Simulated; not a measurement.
# CHPSi (singlet): one geometry, many settings

What do other methods and options give for CHPSi (singlet) at this geometry, and how long do they take?

The runs use an electronic-structure code, Gaussian basis; the settings change from run to run.

22 further runs of the same task are left out: 12 that didn't finish, 10 set aside as unsound or not needed.

**1. The geometry**

The geometry is a PBE0/def2-TZVP stationary point (not a proven minimum).

4 atoms, charge 0, spin multiplicity 1.

Atoms are counted from 1 here; the program's logs count them from 0.

Bond lengths: P1–C2 1.687 Å, P1–Si3 2.222 Å, C2–Si3 1.813 Å, C2–H4 1.084 Å. Angles: C2–P1–Si3 53.1°, P1–C2–Si3 78.7°, P1–C2–H4 133.6°, Si3–C2–H4 147.6°, P1–Si3–C2 48.1°.

**2. MP2 on UHF/cc-pVDZ**

in.yaml reads:

```yaml
crystal:
  periodic: [false, false, false]
  atoms:
    - {symbol: P, position_ang: [0.000000, -0.300730, 1.034802]}
    - {symbol: C, position_ang: [0.000000, 1.088676, 0.078110]}
    - {symbol: Si, position_ang: [0.000000, -0.211047, -1.185392]}
    - {symbol: H, position_ang: [0.000000, 2.149284, 0.300101]}
basis:
  gaussian: {orbitals: cc-pVDZ}
magnetization: {spin_polarized: true, initial_magnetization: 0}
correlation: {method: mp2, electrons: valence}
```

The run is started by

```console
$ dft run in.yaml --threads 1 --pin off --events-out ev --progress --plain --max-ram 2393MiB
```

Output:

```text
Functional definition: HF
  name "HF"
  cite "Fock, Z. Phys. 61, 126 (1930) doi:10.1007/BF01340294"
  parent pbe
  exchange = exact_x
  correlation = 0
553 factors; integrals over basis functions are off by at most 1.3e-3 eV
mean field evaluation 1: about -18177.5889 eV, gradient 1.3e1 eV
mean field evaluation 2: about -18177.6442 eV, gradient 1.3e1 eV
mean field evaluation 4: about -18178.7547 eV, gradient 1.9e0 eV
mean field evaluation 8: about -18178.7902 eV, gradient 1.4e-1 eV
mean field evaluation 16: about -18178.7301 eV, gradient 6.4e-1 eV
mean field evaluation 32: about -18178.7475 eV, gradient 5.1e-1 eV
mean field evaluation 64: about -18178.7899 eV, gradient 1.3e-1 eV
mean field -18178.79068921 eV, -668.0582358017 hartree, gradient 9.8e-6 eV, S^2 0.000000; 8 other end points of the search recorded, 0 dependent functions left out
11 core orbitals not correlated: weight in the atoms' cores, before any rotation towards them, 1.000 or more for the frozen orbitals, at most 0.000 for the correlated occupied ones
reference -18178.79068921 eV, -668.0582358017 hartree; 7, 7 occupied and 37, 37 virtual orbitals, 553 factors
second order -8.69344215 eV of doubles, -0.00000000 eV of singles
Total energy: -18187.48413136 eV, -668.3777139081 hartree
```

It took 15 s on 1 thread of Intel Xeon at 2.50GHz, shared host.

From the report: ⟨S²⟩ of the determinant 0.000 (pure singlet: 0.00).

**3. CISD/6-31G**

in.yaml, as its differences from that of step 2:

```diff
@@ -8,4 +8,5 @@
 basis:
-  gaussian: {orbitals: cc-pVDZ}
-magnetization: {spin_polarized: true, initial_magnetization: 0}
-correlation: {method: mp2, electrons: valence}
+  gaussian: {orbitals: 6-31G}
+hamiltonian: {pseudopotentials: {relativity: none}}
+correlation: {active_space: {ras: {orbitals: [7, 0, 19], electrons: 14, max_holes: 2, max_particles: 2}, fixed_orbitals: true}}
+output: {forces: true}
```

Launched as before.

Output, cut to the lines that bear on the results:

```text
Functional definition: HF
  name "HF"
  cite "Fock, Z. Phys. 61, 126 (1930) doi:10.1007/BF01340294"
  parent pbe
[...]
439 factors; integrals over basis functions are off by at most 2.4e-4 eV
[...]
mean field -18175.24866649 eV, -667.9280688675 hartree, gradient 2.9e-6 eV, S^2 0.000000; 0 other end points of the search recorded, 0 dependent functions left out
reference -18175.24866649 eV, -667.9280688675 hartree; 18, 18 occupied and 19, 19 virtual orbitals, 439 factors
state -18180.46194970 eV, -668.1196534917 hartree
[...]
Total energy: -18180.46194970 eV, -668.1196534917 hartree
Atom 0 at     0.000000    -0.300730     1.034802 Å, force    -0.000000    -1.843566     3.391588 eV/Å
Atom 1 at     0.000000     1.088676     0.078110 Å, force     0.000000     2.773440    -0.082163 eV/Å
Atom 2 at     0.000000    -0.211047    -1.185392 Å, force    -0.000000    -0.809721    -3.158448 eV/Å
Atom 3 at     0.000000     2.149284     0.300101 Å, force     0.000000    -0.120153    -0.150977 eV/Å
Dipole moment:    -0.000000     0.171928    -0.045610 e Å
```

Run time: 7.6 s. Hardware: 1 thread of Intel Xeon at 2.50GHz, shared host.

From the report: 13,906 determinants.

**4. CCSD(T) on RHF/def2-SVP**

in.yaml reads:

```yaml
crystal:
  periodic: [false, false, false]
  atoms:
    - {symbol: P, position_ang: [0.000000, -0.300730, 1.034802]}
    - {symbol: C, position_ang: [0.000000, 1.088676, 0.078110]}
    - {symbol: Si, position_ang: [0.000000, -0.211047, -1.185392]}
    - {symbol: H, position_ang: [0.000000, 2.149284, 0.300101]}
basis:
  gaussian: {orbitals: def2-SVP}
magnetization: {spin_polarized: false}
hamiltonian: {pseudopotentials: {relativity: scalar}}
correlation: {method: ccsd_t, electrons: all}
output: {forces: true}
```

Same command.

Output, cut to the lines that bear on the results:

```text
Functional definition: HF
  name "HF"
  cite "Fock, Z. Phys. 61, 126 (1930) doi:10.1007/BF01340294"
  parent pbe
[...]
523 factors; integrals over basis functions are off by at most 1.0e-3 eV
[...]
mean field -18207.56126505 eV, -669.1155349624 hartree, gradient 1.7e-6 eV, S^2 0.000000; 0 other end points of the search recorded, 0 dependent functions left out
reference -18207.56126505 eV, -669.1155349624 hartree; 18, 18 occupied and 37, 37 virtual orbitals, 523 factors
second order -9.15416246 eV of doubles, -0.00000000 eV of singles
cycle   1  -9.42389963 eV  change   -2.7e-1 eV  update   9.4e-2
[...]
cycle  11  -9.84905495 eV  change   -3.9e-6 eV  update   2.2e-6
perturbative correction -0.50064147 eV, -0.0183982347 hartree
[...]
Total energy: -18217.91096148 eV, -669.4958792908 hartree
Relativity: scalar
Atom 0 at     0.000000    -0.300730     1.034802 Å, force     0.000000    -0.522900     0.760290 eV/Å
Atom 1 at     0.000000     1.088676     0.078110 Å, force    -0.000000     0.283759    -0.200424 eV/Å
Atom 2 at     0.000000    -0.211047    -1.185392 Å, force    -0.000000    -0.153414    -0.606219 eV/Å
Atom 3 at     0.000000     2.149284     0.300101 Å, force    -0.000000     0.392555     0.046353 eV/Å
Dipole moment:    -0.000000     0.130611     0.055568 e Å
```

Run time: 44 s. Hardware: 1 thread of Intel Xeon at 2.50GHz, shared host.

From the report: correlation -10.3497 eV; T1 0.010; largest double amplitude 0.08.

**5. BCCD(T) on UHF/cc-pVDZ**

in.yaml, as its differences from that of step 4:

```diff
@@ -8,6 +8,5 @@
 basis:
-  gaussian: {orbitals: def2-SVP}
-magnetization: {spin_polarized: false}
-hamiltonian: {pseudopotentials: {relativity: scalar}}
-correlation: {method: ccsd_t, electrons: all}
+  gaussian: {orbitals: cc-pVDZ}
+magnetization: {spin_polarized: true, initial_magnetization: 0}
+correlation: {method: bccd_t, electrons: outside_noble_gas, diis_vectors: 4}
 output: {forces: true}
```

Launched as before.

Output, cut to the lines that bear on the results:

```text
Functional definition: HF
  name "HF"
  cite "Fock, Z. Phys. 61, 126 (1930) doi:10.1007/BF01340294"
  parent pbe
[...]
553 factors; integrals over basis functions are off by at most 1.3e-3 eV
[...]
mean field -18178.79068921 eV, -668.0582358017 hartree, gradient 9.8e-6 eV, S^2 0.000000; 10 other end points of the search recorded, 0 dependent functions left out
determinant -18178.79068921 eV, -668.0582358017 hartree, with singles and doubles -18188.22173796 eV, -668.4048204505 hartree
determinant -18176.62693480 eV, -667.9787192937 hartree, with singles and doubles -18185.59467138 eV, -668.3082775344 hartree
determinant -18176.59174218 eV, -667.9774259889 hartree, with singles and doubles -18185.60030582 eV, -668.3084845964 hartree
determinant -18175.87039657 eV, -667.9509170266 hartree, with singles and doubles -18184.93521375 eV, -668.2840429135 hartree
11 core orbitals not correlated: weight in the atoms' cores, before any rotation towards them, 1.000 or more for the frozen orbitals, at most 0.000 for the correlated occupied ones
reference -18178.79068921 eV, -668.0582358017 hartree; 7, 7 occupied and 37, 37 virtual orbitals, 553 factors
second order -8.69344215 eV of doubles, -0.00000000 eV of singles
cycle   1  -9.40946490 eV  change    2.2e-2 eV  update   5.2e-3
[...]
cycle  12  -9.41258768 eV  change   -1.7e-7 eV  update   2.1e-7
perturbative correction -0.50307854 eV, -0.0184877953 hartree
[...]
Total energy: -18188.70635543 eV, -668.4226298142 hartree
Atom 0 at     0.000000    -0.300730     1.034802 Å, force     0.000000    -0.964315     1.393806 eV/Å
Atom 1 at     0.000000     1.088676     0.078110 Å, force    -0.000000     0.886537    -0.271006 eV/Å
Atom 2 at     0.000000    -0.211047    -1.185392 Å, force    -0.000000    -0.449390    -1.224274 eV/Å
Atom 3 at     0.000000     2.149284     0.300101 Å, force     0.000000     0.527167     0.101474 eV/Å
Dipole moment:     0.000000     0.140492     0.051052 e Å
```

It took 80 s on 1 thread of Intel Xeon at 2.50GHz, shared host; peak memory 0.27 GiB.

From the report: ⟨S²⟩ of the determinant 0.000 (pure singlet: 0.00); correlation -9.9157 eV; largest double amplitude 0.08.

**6. The runs in one table**

Where basis and cores are those of an earlier RCCSDT(Q)/cc-pVDZ run (-18188.7686 eV), and the state is the same kind, the miss against it is given.

```csv
level,correlated,functions,energy (eV),from RCCSDT(Q) (meV),time
MP2 on UHF/cc-pVDZ,valence,55,-18187.4841,1284.5,15 s
CISD/6-31G,outside noble gas,37,-18180.4619,,7.6 s
CCSD(T) on RHF/def2-SVP (relativity set),all,55,-18217.9110,,44 s
BCCD(T) on UHF/cc-pVDZ,outside noble gas,55,-18188.7064,62.3,80 s
```

**7. Results**

| quantity | value |
| --- | --- |
| runs | 4 |
| quickest | CISD/6-31G, 7.6 s |
| slowest | BCCD(T) on UHF/cc-pVDZ, 80 s |

What this shows: Total energies in different bases, with other cores or another treatment of relativity can't be set against each other. BCCD(T) on UHF/cc-pVDZ took 11 times as long as CISD/6-31G; the jobs differ in more than the method. Among the correlated runs with a miss given, it spans +62 to +1284 meV.
